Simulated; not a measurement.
**Data sheet: CoSi2 (DFT)**

CoSi2:
```
CELL_PARAMETERS angstrom
      0.00000     2.67986     2.67986
      2.67986     0.00000     2.67986
      2.67986     2.67986     0.00000
ATOMIC_POSITIONS crystal
  Co 0.00000 0.00000 0.00000
  Si 0.75000 0.75000 0.75000
  Si 0.25000 0.25000 0.25000
```

Space group Fm-3m (No. 225), fluorite or antifluorite type; conventional cell a = 5.360 Å, b = 5.360 Å, c = 5.360 Å, α = 90.00°, β = 90.00°, γ = 90.00°.

Method: PBE (plane waves, PAW). Geometry: relaxed at this level of theory. Other levels are named where they apply.

**Cell and energy**

```yaml
volume_per_atom: 12.83 Å³
density: 4.97 g/cm³
Formation energy from the elements (no fitted shifts): -0.47 eV/atom
```

**Electronic structure**

```yaml
electronic_character: metallic (no gap)
Density of states at the Fermi level: 0.35 states/eV per atom (mean over ±0.08 eV)
```

**Mechanics**

```yaml
Bulk modulus (Birch–Murnaghan fit): 178 GPa
Pressure derivative B′: 4.6
Elastic constants (relaxed ions, GPa): C11 = 238, C12 = 150, C44 = 88.6
mechanical_stability: stable (all eigenvalues of C positive)
hill_bulk_and_shear_moduli: 179 and 67.0 GPa
Young's modulus: 179 GPa
Poisson's ratio: 0.33
debye_temperature_from_the_elastic_constants: 524 K
```

**Phonons**

```yaml
highest_zone_centre_frequency: 330 cm⁻¹
zone_centre_stability: no imaginary mode at Γ
dynamical_stability_on_the_path: stable (no imaginary branch)
zero_point_energy: 51.7 meV/atom
Vibrational entropy at 300 K: 21.3 J/(K·mol of atoms)
```

**Charges**

```yaml
bader_charges: Co -0.97, Si +0.48 e
```

Measured values beside these (the calculation is for a static lattice, so differences also hold thermal and zero-point effects unless the basis says static lattice):

| quantity | measured | PBE | basis and source |
|---|---|---|---|
| a (Å) | 5.365 | 5.360 | room temperature; as given in Ganesh Hegde, R. Chris Bowen, Applied Physics Letters (2014), arXiv:1405.1317 |
| ΔH_f (eV/atom) | -0.36 | -0.47 | room temperature; 298 K; as given in Amanda Wang, Ryan Kingsbury, Matthew McDermott et al., Scientific Reports (2021), doi:10.1038/s41598-021-94550-5 |

Symmetry was held in the PBE relaxation. No spin polarisation was allowed. As this level gives no gap, shear constants depend on the k-mesh and smearing (Fermi–Dirac, 0.1 eV here). As this level gives no gap, phonon frequencies hold no LO–TO term and depend on the k-mesh and smearing (Fermi–Dirac, 0.1 eV here). The references are the lowest solids computed at this level, not always the standard phases.

Potentials: the later of the program's two PAW sets.
